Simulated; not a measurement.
Results of PBEsol-D3(BJ) (plane waves, PAW) for rutile MnF2. The runs warned that an interatomic distance lies near a switch of the D3 dispersion term, which can move the cell.

Settings: plane-wave cutoff 520 eV, 8×8×10 k mesh (along the axes of the cell as run), Fermi–Dirac smearing 0.01 eV, spin-polarised with opposed moments, scalar-relativistic PAW data made under PBE.

Response to compression and expansion:

Shape and atoms are relaxed at each volume.

```
V (Å³/atom)  P (GPa)  direct gap at Γ (eV)  smallest gap on the k mesh (eV)  c (Å)
-----------  -------  --------------------  -------------------------------  -----
12.132          4.37                 2.096                            1.922  3.235
12.384          2.06                 2.105                            1.970  3.248
12.637          0.00                 2.107                            2.015  3.260
12.890         -1.84                 2.107                            2.037  3.272
13.143         -3.47                 2.102                            2.039  3.283
```

The fundamental gap (2.01 eV at the equilibrium volume, with added k points) lies elsewhere than Γ–Γ.

Measured, for comparison: band gap 9.9 eV (temperature not stated, not corrected to a static lattice, the source doubts the polymorph; as tabulated in Das and Bazhirov (2019), arXiv:1808.05325).

Note: without U or exact exchange, gaps and moments of open d shells tend to come out too small.
